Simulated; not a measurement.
**SiH4S (triplet): B3LYP, r2SCANh, wB97M-V over a scan of the distance Si1–H5 along a hydrogen transfer, cc-pVDZ**

How well do these functionals follow the top wave-function level for SiH4S (triplet) over a scan of the distance Si1–H5 along a hydrogen transfer?

Method: cc-pVDZ, all electrons in the functionals; program: unnamed code, Gaussian basis.

Plan: B3LYP, r2SCANh, wB97M-V, at 1.381 Å; 1.485 Å; 1.548 Å; 1.611 Å; 1.674 Å; 1.737 Å; 1.801 Å; 1.864 Å; 1.927 Å (not every functional at every point).

11 further runs of the same task are left out: 1 for a mislabelled method, 10 that didn't finish.

### Step 1. The system

The geometry derives from fragments relaxed apart (PBE0/def2-TZVP) and kept rigid, so it is no stationary point. A hydrogen atom is moved between rigid fragments.

6 atoms, charge 0, spin multiplicity 3.

Atoms are counted from 1 here; the program's logs count them from 0.

Bond lengths: Si1–H2 1.485 Å, Si1–H3 1.485 Å, Si1–H4 1.485 Å, Si1–H5 1.485 Å. Angles: H2–Si1–H3 109.5°, H2–Si1–H4 109.5°, H2–Si1–H5 109.5°, H3–Si1–H4 109.5°, H3–Si1–H5 109.5°, H4–Si1–H5 109.5°.

No dispersion term is added; wB97M-V holds VV10 nonlocal correlation. B3LYP takes the VWN-RPA correlation.

The geometry shown and the zero of energy belong to the point 1.485 Å. The yardstick, UCCSDT(Q), and other wave-function levels (R restricted, U unrestricted, valence and pair active spaces) come from earlier runs.

### Step 2. B3LYP, 1.381 Å

The input, in.yaml:

```yaml
crystal:
  periodic: [false, false, false]
  atoms:
    - {symbol: Si, position_ang: [-1.650526, 0.000000, 0.000000]}
    - {symbol: H, position_ang: [-2.145398, 1.399708, 0.000000]}
    - {symbol: H, position_ang: [-2.145398, -0.699854, 1.212183]}
    - {symbol: H, position_ang: [-2.145398, -0.699854, -1.212182]}
    - {symbol: H, position_ang: [-0.269526, 0.000000, 0.000000]}
    - {symbol: S, position_ang: [1.656474, 0.000000, 0.000000]}
basis:
  gaussian: {orbitals: cc-pVDZ}
magnetization: {spin_polarized: true, initial_magnetization: 2}
hamiltonian: {xc: {name: B3LYP}}
```

Started as:

```
dft run in.yaml --threads 1 --pin off --events-out ev --progress --plain --max-ram 2393MiB
```

The log of the run, shortened:

```text
Functional definition: B3LYP
  name "B3LYP"
  cite "Stephens, Devlin, Chabalowski & Frisch, J. Phys. Chem. 98, 11623 (1994) doi:10.1021/j100096a001"
  cite "Becke, Phys. Rev. A 38, 3098 (1988) doi:10.1103/PhysRevA.38.3098"
  cite "Lee, Yang & Parr, Phys. Rev. B 37, 785 (1988) doi:10.1103/PhysRevB.37.785"
  cite "Vosko, Wilk & Nusair, Can. J. Phys. 58, 1200 (1980) doi:10.1139/p80-159"
[...]
549 factors; integrals over basis functions are off by at most 1.3e-3 eV
[...]
mean field -18776.13622122 eV, -690.0102792078 hartree, gradient 2.5e-6 eV, S^2 2.003048; 7 other end points of the search recorded, 0 dependent functions left out
reference -18776.13646269 eV, -690.0102880815 hartree; 18, 16 occupied and 38, 40 virtual orbitals, 549 factors
Total energy: -18776.13646269 eV, -690.0102880815 hartree
```

Wall time 18 s (1 thread of Arm Neoverse V2, shared host).

From the report: ⟨S²⟩ of the determinant 2.003 (pure triplet: 2.00).

### Step 3. B3LYP, 1.485 Å

The input, in.yaml:

```yaml
crystal:
  periodic: [false, false, false]
  atoms:
    - {symbol: Si, position_ang: [-1.652154, 0.000000, 0.000000]}
    - {symbol: H, position_ang: [-2.147025, 1.399708, 0.000000]}
    - {symbol: H, position_ang: [-2.147025, -0.699854, 1.212183]}
    - {symbol: H, position_ang: [-2.147025, -0.699854, -1.212182]}
    - {symbol: H, position_ang: [-0.167539, 0.000000, 0.000000]}
    - {symbol: S, position_ang: [1.654846, 0.000000, 0.000000]}
basis:
  gaussian: {orbitals: cc-pVDZ}
magnetization: {spin_polarized: true, initial_magnetization: 2}
hamiltonian: {xc: {name: B3LYP}}
```

The command is unchanged.

The log of the run, shortened:

```text
Functional definition: B3LYP
  name "B3LYP"
  cite "Stephens, Devlin, Chabalowski & Frisch, J. Phys. Chem. 98, 11623 (1994) doi:10.1021/j100096a001"
  cite "Becke, Phys. Rev. A 38, 3098 (1988) doi:10.1103/PhysRevA.38.3098"
  cite "Lee, Yang & Parr, Phys. Rev. B 37, 785 (1988) doi:10.1103/PhysRevB.37.785"
  cite "Vosko, Wilk & Nusair, Can. J. Phys. 58, 1200 (1980) doi:10.1139/p80-159"
[...]
551 factors; integrals over basis functions are off by at most 1.2e-3 eV
[...]
mean field -18776.28687071 eV, -690.0158154743 hartree, gradient 2.0e-6 eV, S^2 2.003733; 7 other end points of the search recorded, 0 dependent functions left out
reference -18776.28711172 eV, -690.0158243310 hartree; 18, 16 occupied and 38, 40 virtual orbitals, 551 factors
Total energy: -18776.28711172 eV, -690.0158243310 hartree
```

It took 17 s on 1 thread of Arm Neoverse V2, shared host.

From the report: ⟨S²⟩ of the determinant 2.004 (pure triplet: 2.00).

### Step 4. B3LYP, 1.548 Å

The input, in.yaml:

```yaml
crystal:
  periodic: [false, false, false]
  atoms:
    - {symbol: Si, position_ang: [-1.653149, 0.000000, 0.000000]}
    - {symbol: H, position_ang: [-2.148021, 1.399708, 0.000000]}
    - {symbol: H, position_ang: [-2.148020, -0.699854, 1.212183]}
    - {symbol: H, position_ang: [-2.148021, -0.699854, -1.212182]}
    - {symbol: H, position_ang: [-0.105149, 0.000000, 0.000000]}
    - {symbol: S, position_ang: [1.653851, 0.000000, 0.000000]}
basis:
  gaussian: {orbitals: cc-pVDZ}
magnetization: {spin_polarized: true, initial_magnetization: 2}
hamiltonian: {xc: {name: B3LYP}}
```

The command is unchanged.

The log of the run, shortened:

```text
Functional definition: B3LYP
  name "B3LYP"
  cite "Stephens, Devlin, Chabalowski & Frisch, J. Phys. Chem. 98, 11623 (1994) doi:10.1021/j100096a001"
  cite "Becke, Phys. Rev. A 38, 3098 (1988) doi:10.1103/PhysRevA.38.3098"
  cite "Lee, Yang & Parr, Phys. Rev. B 37, 785 (1988) doi:10.1103/PhysRevB.37.785"
  cite "Vosko, Wilk & Nusair, Can. J. Phys. 58, 1200 (1980) doi:10.1139/p80-159"
[...]
551 factors; integrals over basis functions are off by at most 1.1e-3 eV
[...]
mean field -18776.29651815 eV, -690.0161700109 hartree, gradient 1.3e-6 eV, S^2 2.004369; 6 other end points of the search recorded, 0 dependent functions left out
reference -18776.29675906 eV, -690.0161788644 hartree; 18, 16 occupied and 38, 40 virtual orbitals, 551 factors
Total energy: -18776.29675906 eV, -690.0161788644 hartree
```

It took 17 s on 1 thread of Arm Neoverse V2, shared host.

From the report: ⟨S²⟩ of the determinant 2.004 (pure triplet: 2.00).

From 1.485 Å: -0.010 eV.

### Step 5. B3LYP, 1.611 Å

The input, in.yaml:

```yaml
crystal:
  periodic: [false, false, false]
  atoms:
    - {symbol: Si, position_ang: [-1.654138, 0.000000, 0.000000]}
    - {symbol: H, position_ang: [-2.149010, 1.399708, 0.000000]}
    - {symbol: H, position_ang: [-2.149010, -0.699854, 1.212183]}
    - {symbol: H, position_ang: [-2.149010, -0.699854, -1.212182]}
    - {symbol: H, position_ang: [-0.043138, 0.000000, 0.000000]}
    - {symbol: S, position_ang: [1.652862, 0.000000, 0.000000]}
basis:
  gaussian: {orbitals: cc-pVDZ}
magnetization: {spin_polarized: true, initial_magnetization: 2}
hamiltonian: {xc: {name: B3LYP}}
```

The command is unchanged.

The log of the run, shortened:

```text
Functional definition: B3LYP
  name "B3LYP"
  cite "Stephens, Devlin, Chabalowski & Frisch, J. Phys. Chem. 98, 11623 (1994) doi:10.1021/j100096a001"
  cite "Becke, Phys. Rev. A 38, 3098 (1988) doi:10.1103/PhysRevA.38.3098"
  cite "Lee, Yang & Parr, Phys. Rev. B 37, 785 (1988) doi:10.1103/PhysRevB.37.785"
  cite "Vosko, Wilk & Nusair, Can. J. Phys. 58, 1200 (1980) doi:10.1139/p80-159"
[...]
551 factors; integrals over basis functions are off by at most 1.0e-3 eV
[...]
mean field -18776.27249625 eV, -690.0152872225 hartree, gradient 3.8e-7 eV, S^2 2.005111; 7 other end points of the search recorded, 0 dependent functions left out
reference -18776.27273726 eV, -690.0152960795 hartree; 18, 16 occupied and 38, 40 virtual orbitals, 551 factors
Total energy: -18776.27273726 eV, -690.0152960795 hartree
```

Wall time 24 s (1 thread of Arm Neoverse V2, shared host).

From the report: ⟨S²⟩ of the determinant 2.005 (pure triplet: 2.00).

From 1.485 Å: +0.014 eV.

### Step 6. B3LYP, 1.674 Å

The input, in.yaml:

```yaml
crystal:
  periodic: [false, false, false]
  atoms:
    - {symbol: Si, position_ang: [-1.655128, 0.000000, 0.000000]}
    - {symbol: H, position_ang: [-2.150000, 1.399708, 0.000000]}
    - {symbol: H, position_ang: [-2.149999, -0.699854, 1.212183]}
    - {symbol: H, position_ang: [-2.150000, -0.699854, -1.212182]}
    - {symbol: H, position_ang: [0.018872, 0.000000, 0.000000]}
    - {symbol: S, position_ang: [1.651872, 0.000000, 0.000000]}
basis:
  gaussian: {orbitals: cc-pVDZ}
magnetization: {spin_polarized: true, initial_magnetization: 2}
hamiltonian: {xc: {name: B3LYP}}
```

The command is unchanged.

The log of the run, shortened:

```text
Functional definition: B3LYP
  name "B3LYP"
  cite "Stephens, Devlin, Chabalowski & Frisch, J. Phys. Chem. 98, 11623 (1994) doi:10.1021/j100096a001"
  cite "Becke, Phys. Rev. A 38, 3098 (1988) doi:10.1103/PhysRevA.38.3098"
  cite "Lee, Yang & Parr, Phys. Rev. B 37, 785 (1988) doi:10.1103/PhysRevB.37.785"
  cite "Vosko, Wilk & Nusair, Can. J. Phys. 58, 1200 (1980) doi:10.1139/p80-159"
[...]
549 factors; integrals over basis functions are off by at most 1.8e-3 eV
[...]
mean field -18776.23348154 eV, -690.0138534586 hartree, gradient 9.4e-7 eV, S^2 2.005799; 6 other end points of the search recorded, 0 dependent functions left out
reference -18776.23372292 eV, -690.0138623291 hartree; 18, 16 occupied and 38, 40 virtual orbitals, 549 factors
Total energy: -18776.23372292 eV, -690.0138623291 hartree
```

Run time: 17 s. Hardware: 1 thread of Arm Neoverse V2, shared host.

From the report: ⟨S²⟩ of the determinant 2.006 (pure triplet: 2.00).

From 1.485 Å: +0.053 eV.

### Step 7. B3LYP, 1.737 Å

The input, in.yaml:

```yaml
crystal:
  periodic: [false, false, false]
  atoms:
    - {symbol: Si, position_ang: [-1.656117, 0.000000, 0.000000]}
    - {symbol: H, position_ang: [-2.150989, 1.399708, 0.000000]}
    - {symbol: H, position_ang: [-2.150989, -0.699854, 1.212183]}
    - {symbol: H, position_ang: [-2.150989, -0.699854, -1.212182]}
    - {symbol: H, position_ang: [0.080883, 0.000000, 0.000000]}
    - {symbol: S, position_ang: [1.650883, 0.000000, 0.000000]}
basis:
  gaussian: {orbitals: cc-pVDZ}
magnetization: {spin_polarized: true, initial_magnetization: 2}
hamiltonian: {xc: {name: B3LYP}}
```

Same command.

The log of the run, shortened:

```text
Functional definition: B3LYP
  name "B3LYP"
  cite "Stephens, Devlin, Chabalowski & Frisch, J. Phys. Chem. 98, 11623 (1994) doi:10.1021/j100096a001"
  cite "Becke, Phys. Rev. A 38, 3098 (1988) doi:10.1103/PhysRevA.38.3098"
  cite "Lee, Yang & Parr, Phys. Rev. B 37, 785 (1988) doi:10.1103/PhysRevB.37.785"
  cite "Vosko, Wilk & Nusair, Can. J. Phys. 58, 1200 (1980) doi:10.1139/p80-159"
[...]
549 factors; integrals over basis functions are off by at most 1.6e-3 eV
[...]
mean field -18776.19212657 eV, -690.0123336914 hartree, gradient 3.2e-7 eV, S^2 2.006204; 3 other end points of the search recorded, 0 dependent functions left out
reference -18776.19236850 eV, -690.0123425821 hartree; 18, 16 occupied and 38, 40 virtual orbitals, 549 factors
Total energy: -18776.19236850 eV, -690.0123425821 hartree
```

Run time: 27 s. Hardware: 1 thread of Arm Neoverse V2, shared host.

From the report: ⟨S²⟩ of the determinant 2.006 (pure triplet: 2.00).

From 1.485 Å: +0.095 eV.

### Step 8. B3LYP, 1.801 Å

The input, in.yaml:

```yaml
crystal:
  periodic: [false, false, false]
  atoms:
    - {symbol: Si, position_ang: [-1.657122, 0.000000, 0.000000]}
    - {symbol: H, position_ang: [-2.151994, 1.399708, 0.000000]}
    - {symbol: H, position_ang: [-2.151994, -0.699854, 1.212183]}
    - {symbol: H, position_ang: [-2.151994, -0.699854, -1.212182]}
    - {symbol: H, position_ang: [0.143878, 0.000000, 0.000000]}
    - {symbol: S, position_ang: [1.649878, 0.000000, 0.000000]}
basis:
  gaussian: {orbitals: cc-pVDZ}
magnetization: {spin_polarized: true, initial_magnetization: 2}
hamiltonian: {xc: {name: B3LYP}}
```

Launched as before.

The log of the run, shortened:

```text
Functional definition: B3LYP
  name "B3LYP"
  cite "Stephens, Devlin, Chabalowski & Frisch, J. Phys. Chem. 98, 11623 (1994) doi:10.1021/j100096a001"
  cite "Becke, Phys. Rev. A 38, 3098 (1988) doi:10.1103/PhysRevA.38.3098"
  cite "Lee, Yang & Parr, Phys. Rev. B 37, 785 (1988) doi:10.1103/PhysRevB.37.785"
  cite "Vosko, Wilk & Nusair, Can. J. Phys. 58, 1200 (1980) doi:10.1139/p80-159"
[...]
549 factors; integrals over basis functions are off by at most 1.3e-3 eV
[...]
mean field -18776.15216789 eV, -690.0108652368 hartree, gradient 3.4e-7 eV, S^2 2.006172; 3 other end points of the search recorded, 0 dependent functions left out
reference -18776.15241052 eV, -690.0108741535 hartree; 18, 16 occupied and 38, 40 virtual orbitals, 549 factors
Total energy: -18776.15241052 eV, -690.0108741535 hartree
```

Wall time 22 s (1 thread of Arm Neoverse V2, shared host).

From the report: ⟨S²⟩ of the determinant 2.006 (pure triplet: 2.00).

From 1.485 Å: +0.135 eV.

### Step 9. B3LYP, 1.864 Å

The input, in.yaml:

```yaml
crystal:
  periodic: [false, false, false]
  atoms:
    - {symbol: Si, position_ang: [-1.658112, 0.000000, 0.000000]}
    - {symbol: H, position_ang: [-2.152983, 1.399708, 0.000000]}
    - {symbol: H, position_ang: [-2.152983, -0.699854, 1.212183]}
    - {symbol: H, position_ang: [-2.152983, -0.699854, -1.212182]}
    - {symbol: H, position_ang: [0.205888, 0.000000, 0.000000]}
    - {symbol: S, position_ang: [1.648888, 0.000000, 0.000000]}
basis:
  gaussian: {orbitals: cc-pVDZ}
magnetization: {spin_polarized: true, initial_magnetization: 2}
hamiltonian: {xc: {name: B3LYP}}
```

The command is unchanged.

The log of the run, shortened:

```text
Functional definition: B3LYP
  name "B3LYP"
  cite "Stephens, Devlin, Chabalowski & Frisch, J. Phys. Chem. 98, 11623 (1994) doi:10.1021/j100096a001"
  cite "Becke, Phys. Rev. A 38, 3098 (1988) doi:10.1103/PhysRevA.38.3098"
  cite "Lee, Yang & Parr, Phys. Rev. B 37, 785 (1988) doi:10.1103/PhysRevB.37.785"
  cite "Vosko, Wilk & Nusair, Can. J. Phys. 58, 1200 (1980) doi:10.1139/p80-159"
[...]
549 factors; integrals over basis functions are off by at most 1.4e-3 eV
[...]
mean field -18776.10845647 eV, -690.0092588717 hartree, gradient 2.4e-7 eV, S^2 2.005762; 3 other end points of the search recorded, 0 dependent functions left out
reference -18776.10869986 eV, -690.0092678162 hartree; 18, 16 occupied and 38, 40 virtual orbitals, 549 factors
Total energy: -18776.10869986 eV, -690.0092678162 hartree
```

It took 24 s on 1 thread of Arm Neoverse V2, shared host.

From the report: ⟨S²⟩ of the determinant 2.006 (pure triplet: 2.00).

From 1.485 Å: +0.178 eV.

### Step 10. B3LYP, 1.927 Å

The input, in.yaml:

```yaml
crystal:
  periodic: [false, false, false]
  atoms:
    - {symbol: Si, position_ang: [-1.659101, 0.000000, 0.000000]}
    - {symbol: H, position_ang: [-2.153973, 1.399708, 0.000000]}
    - {symbol: H, position_ang: [-2.153972, -0.699854, 1.212183]}
    - {symbol: H, position_ang: [-2.153973, -0.699854, -1.212182]}
    - {symbol: H, position_ang: [0.267899, 0.000000, 0.000000]}
    - {symbol: S, position_ang: [1.647899, 0.000000, 0.000000]}
basis:
  gaussian: {orbitals: cc-pVDZ}
magnetization: {spin_polarized: true, initial_magnetization: 2}
hamiltonian: {xc: {name: B3LYP}}
```

Launched as before.

The log of the run, shortened:

```text
Functional definition: B3LYP
  name "B3LYP"
  cite "Stephens, Devlin, Chabalowski & Frisch, J. Phys. Chem. 98, 11623 (1994) doi:10.1021/j100096a001"
  cite "Becke, Phys. Rev. A 38, 3098 (1988) doi:10.1103/PhysRevA.38.3098"
  cite "Lee, Yang & Parr, Phys. Rev. B 37, 785 (1988) doi:10.1103/PhysRevB.37.785"
  cite "Vosko, Wilk & Nusair, Can. J. Phys. 58, 1200 (1980) doi:10.1139/p80-159"
[...]
551 factors; integrals over basis functions are off by at most 1.2e-3 eV
[...]
mean field -18776.04222663 eV, -690.0068249702 hartree, gradient 8.6e-7 eV, S^2 2.005196; 3 other end points of the search recorded, 0 dependent functions left out
reference -18776.04247076 eV, -690.0068339416 hartree; 18, 16 occupied and 38, 40 virtual orbitals, 551 factors
Total energy: -18776.04247076 eV, -690.0068339416 hartree
```

Wall time 17 s (1 thread of Arm Neoverse V2, shared host).

From the report: ⟨S²⟩ of the determinant 2.005 (pure triplet: 2.00).

From 1.485 Å: +0.245 eV.

### Step 11. r2SCANh, 1.381 Å

The input, in.yaml:

```yaml
crystal:
  periodic: [false, false, false]
  atoms:
    - {symbol: Si, position_ang: [-1.650526, 0.000000, 0.000000]}
    - {symbol: H, position_ang: [-2.145398, 1.399708, 0.000000]}
    - {symbol: H, position_ang: [-2.145398, -0.699854, 1.212183]}
    - {symbol: H, position_ang: [-2.145398, -0.699854, -1.212182]}
    - {symbol: H, position_ang: [-0.269526, 0.000000, 0.000000]}
    - {symbol: S, position_ang: [1.656474, 0.000000, 0.000000]}
basis:
  gaussian: {orbitals: cc-pVDZ}
magnetization: {spin_polarized: true, initial_magnetization: 2}
hamiltonian: {xc: {name: r2SCANh}}
```

The command is unchanged.

The log of the run, shortened:

```text
Functional definition: r2SCANh
  name "r2SCANh"
  cite "Bursch, Neugebauer, Ehlert & Grimme, J. Chem. Phys. 156, 134105 (2022) doi:10.1063/5.0086040"
  cite "Furness, Kaplan, Ning, Perdew & Sun, J. Phys. Chem. Lett. 11, 8208 (2020) doi:10.1021/acs.jpclett.0c02405"
  cite "Furness, Kaplan, Ning, Perdew & Sun, J. Phys. Chem. Lett. 11, 9248 (2020) doi:10.1021/acs.jpclett.0c03077"
  parent r2scan
[...]
549 factors; integrals over basis functions are off by at most 1.3e-3 eV
[...]
mean field -18773.23537410 eV, -689.9036750421 hartree, gradient 6.7e-6 eV, S^2 2.005435; 3 other end points of the search recorded, 0 dependent functions left out
reference -18773.23538359 eV, -689.9036753910 hartree; 18, 16 occupied and 38, 40 virtual orbitals, 549 factors
Total energy: -18773.23538359 eV, -689.9036753910 hartree
```

Run time: 29 s. Hardware: 1 thread of Arm Neoverse V2, shared host.

From the report: ⟨S²⟩ of the determinant 2.005 (pure triplet: 2.00).

### Step 12. r2SCANh, 1.485 Å

The input, in.yaml:

```yaml
crystal:
  periodic: [false, false, false]
  atoms:
    - {symbol: Si, position_ang: [-1.652154, 0.000000, 0.000000]}
    - {symbol: H, position_ang: [-2.147025, 1.399708, 0.000000]}
    - {symbol: H, position_ang: [-2.147025, -0.699854, 1.212183]}
    - {symbol: H, position_ang: [-2.147025, -0.699854, -1.212182]}
    - {symbol: H, position_ang: [-0.167539, 0.000000, 0.000000]}
    - {symbol: S, position_ang: [1.654846, 0.000000, 0.000000]}
basis:
  gaussian: {orbitals: cc-pVDZ}
magnetization: {spin_polarized: true, initial_magnetization: 2}
hamiltonian: {xc: {name: r2SCANh}}
```

Launched as before.

The log of the run, shortened:

```text
Functional definition: r2SCANh
  name "r2SCANh"
  cite "Bursch, Neugebauer, Ehlert & Grimme, J. Chem. Phys. 156, 134105 (2022) doi:10.1063/5.0086040"
  cite "Furness, Kaplan, Ning, Perdew & Sun, J. Phys. Chem. Lett. 11, 8208 (2020) doi:10.1021/acs.jpclett.0c02405"
  cite "Furness, Kaplan, Ning, Perdew & Sun, J. Phys. Chem. Lett. 11, 9248 (2020) doi:10.1021/acs.jpclett.0c03077"
  parent r2scan
[...]
551 factors; integrals over basis functions are off by at most 1.2e-3 eV
[...]
mean field -18773.40641778 eV, -689.9099607817 hartree, gradient 2.9e-6 eV, S^2 2.006590; 9 other end points of the search recorded, 0 dependent functions left out
reference -18773.40642730 eV, -689.9099611314 hartree; 18, 16 occupied and 38, 40 virtual orbitals, 551 factors
Total energy: -18773.40642730 eV, -689.9099611314 hartree
```

Wall time 47 s (1 thread of Arm Neoverse V2, shared host).

From the report: ⟨S²⟩ of the determinant 2.007 (pure triplet: 2.00).

### Step 13. r2SCANh, 1.548 Å

The input, in.yaml:

```yaml
crystal:
  periodic: [false, false, false]
  atoms:
    - {symbol: Si, position_ang: [-1.653149, 0.000000, 0.000000]}
    - {symbol: H, position_ang: [-2.148021, 1.399708, 0.000000]}
    - {symbol: H, position_ang: [-2.148020, -0.699854, 1.212183]}
    - {symbol: H, position_ang: [-2.148021, -0.699854, -1.212182]}
    - {symbol: H, position_ang: [-0.105149, 0.000000, 0.000000]}
    - {symbol: S, position_ang: [1.653851, 0.000000, 0.000000]}
basis:
  gaussian: {orbitals: cc-pVDZ}
magnetization: {spin_polarized: true, initial_magnetization: 2}
hamiltonian: {xc: {name: r2SCANh}}
```

Same command.

The log of the run, shortened:

```text
Functional definition: r2SCANh
  name "r2SCANh"
  cite "Bursch, Neugebauer, Ehlert & Grimme, J. Chem. Phys. 156, 134105 (2022) doi:10.1063/5.0086040"
  cite "Furness, Kaplan, Ning, Perdew & Sun, J. Phys. Chem. Lett. 11, 8208 (2020) doi:10.1021/acs.jpclett.0c02405"
  cite "Furness, Kaplan, Ning, Perdew & Sun, J. Phys. Chem. Lett. 11, 9248 (2020) doi:10.1021/acs.jpclett.0c03077"
  parent r2scan
[...]
551 factors; integrals over basis functions are off by at most 1.1e-3 eV
[...]
mean field -18773.43006101 eV, -689.9108296544 hartree, gradient 9.5e-6 eV, S^2 2.007585; 6 other end points of the search recorded, 0 dependent functions left out
reference -18773.43007054 eV, -689.9108300046 hartree; 18, 16 occupied and 38, 40 virtual orbitals, 551 factors
Total energy: -18773.43007054 eV, -689.9108300046 hartree
```

It took 27 s on 1 thread of Arm Neoverse V2, shared host.

From the report: ⟨S²⟩ of the determinant 2.008 (pure triplet: 2.00).

From 1.485 Å: -0.024 eV.

### Step 14. r2SCANh, 1.611 Å

The input, in.yaml:

```yaml
crystal:
  periodic: [false, false, false]
  atoms:
    - {symbol: Si, position_ang: [-1.654138, 0.000000, 0.000000]}
    - {symbol: H, position_ang: [-2.149010, 1.399708, 0.000000]}
    - {symbol: H, position_ang: [-2.149010, -0.699854, 1.212183]}
    - {symbol: H, position_ang: [-2.149010, -0.699854, -1.212182]}
    - {symbol: H, position_ang: [-0.043138, 0.000000, 0.000000]}
    - {symbol: S, position_ang: [1.652862, 0.000000, 0.000000]}
basis:
  gaussian: {orbitals: cc-pVDZ}
magnetization: {spin_polarized: true, initial_magnetization: 2}
hamiltonian: {xc: {name: r2SCANh}}
```

The command is unchanged.

The log of the run, shortened:

```text
Functional definition: r2SCANh
  name "r2SCANh"
  cite "Bursch, Neugebauer, Ehlert & Grimme, J. Chem. Phys. 156, 134105 (2022) doi:10.1063/5.0086040"
  cite "Furness, Kaplan, Ning, Perdew & Sun, J. Phys. Chem. Lett. 11, 8208 (2020) doi:10.1021/acs.jpclett.0c02405"
  cite "Furness, Kaplan, Ning, Perdew & Sun, J. Phys. Chem. Lett. 11, 9248 (2020) doi:10.1021/acs.jpclett.0c03077"
  parent r2scan
[...]
551 factors; integrals over basis functions are off by at most 1.0e-3 eV
[...]
mean field -18773.42111717 eV, -689.9105009743 hartree, gradient 1.1e-6 eV, S^2 2.008705; 11 other end points of the search recorded, 0 dependent functions left out
reference -18773.42112672 eV, -689.9105013252 hartree; 18, 16 occupied and 38, 40 virtual orbitals, 551 factors
Total energy: -18773.42112672 eV, -689.9105013252 hartree
```

Wall time 62 s (1 thread of Arm Neoverse V2, shared host).

From the report: ⟨S²⟩ of the determinant 2.009 (pure triplet: 2.00).

From 1.485 Å: -0.015 eV.

(Part 1 of 2 ends here.)
